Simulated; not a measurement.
## Data sheet: InAs (DFT)

InAs:
```
CELL_PARAMETERS angstrom
      0.00000     3.04366     3.04366
      3.04366     0.00000     3.04366
      3.04366     3.04366     0.00000
ATOMIC_POSITIONS crystal
  In 0.00000 0.00000 0.00000
  As 0.75000 0.75000 0.75000
```

Space group F-43m (No. 216), zinc blende; conventional cell a = 6.0873 Å, b = 6.0873 Å, c = 6.0873 Å, α = 90.00°, β = 90.00°, γ = 90.00°.

Method: PBEsol in a plane-wave PAW code. Structure relaxed to zero pressure with the same functional. Other levels are named where they apply.

### Cell and energy

* **Volume per atom**: 28.20 Å³
* **Density**: 5.59 g/cm³
* **Formation energy from the elements (no fitted shifts)**: -0.20 eV/atom

### Electronic structure

Electronic character: no gap, with almost no states at the Fermi level (zero-gap or semimetallic)
Density of states at the Fermi level: 0.00 states/eV per atom (mean over ±0.08 eV)
HSE06 gap on the PBEsol cell: 0.42 eV (a hybrid on a coarse mesh can open a false gap in a semimetal)
Gap with spin–orbit coupling: none (metallic)

### Mechanics

* **Bulk modulus (Birch–Murnaghan fit)**: 556 kbar
* **Pressure derivative B′**: 4.7
* **Elastic constants (relaxed ions, GPa)**: C11 = 78.6, C12 = 44.1, C44 = 35.6
* **Mechanical stability**: stable (all eigenvalues of C positive)
* **Hill bulk and shear moduli**: 55.6 and 26.6 GPa
* **Young's modulus**: 68.9 GPa
* **Poisson's ratio**: 0.29
* **Debye temperature from the elastic constants**: 238 K

### Phonons

Highest zone-centre frequency: 209 cm⁻¹
Zone-centre stability: no imaginary mode at Γ

Measured values beside these (the calculation is for a static lattice, so differences also hold thermal and zero-point effects unless the basis says static lattice):

| quantity | measured | PBEsol | basis and source |
|---|---|---|---|
| gap (eV) | 0.44 | 0.00 (0.00 with spin–orbit coupling) | E0, Γ; static lattice; as given in arXiv:2302.06325 |
| a (Å) | 6.047 | 6.087 | static lattice; 0 K; static lattice: zero-point anharmonic expansion removed; as given in Daniel Mejia-Rodriguez, S. B. Trickey, Physical review. B. (2018), arXiv:1807.09216 |
| B₀ (GPa) | 58.6 | 55.6 | static lattice; 0 K; 0 K value with the zero-point phonon effect removed; as given in Daniel Mejia-Rodriguez, S. B. Trickey, Physical review. B. (2018), arXiv:1807.09216 |
| G_Hill (GPa) | 29.5 | 26.6 | temperature not stated; as given in Cormac Toher, Corey Oses, Jose J. Plata et al., Physical Review Materials (2017), arXiv:1611.05714 |
| C11 (GPa) | 83.3 | 78.6 | temperature not stated; as given in arXiv:1811.08464 |
| C12 (GPa) | 45.0 | 44.1 | temperature not stated; as given in M. Råsander, M. A. Moram, The Journal of Chemical Physics (2015), arXiv:1505.02379 |
| C44 (GPa) | 39.6 | 35.6 | temperature not stated; as given in arXiv:1811.08464 |
| ω_TO (cm⁻¹) | 217 | 209 | room temperature; as given in arXiv:1704.04770 |
| ΔH_f (eV/atom) | -0.31 | -0.20 | room temperature; 298 K; as given in Yubo Zhang, Daniil A. Kitchaev, Julia Yang et al., npj Computational Materials (2018), doi:10.1038/s41524-018-0065-z |

The cell was relaxed with PBEsol under the symmetry of its start. As this level gives no gap, shear constants depend on the k-mesh and smearing (Fermi–Dirac, 0.1 eV here). As this level gives no gap, phonon frequencies hold no LO–TO term and depend on the k-mesh and smearing (Fermi–Dirac, 0.1 eV here). The references are the lowest solids computed at this level, not always the standard phases. Spin–orbit coupling is left out wherever it is not named.

Potentials: the earlier of the program's two PAW sets. The files were generated under PBE; for other functionals the program regenerates the frozen cores, and for LDA and PBEsol the local potential too.
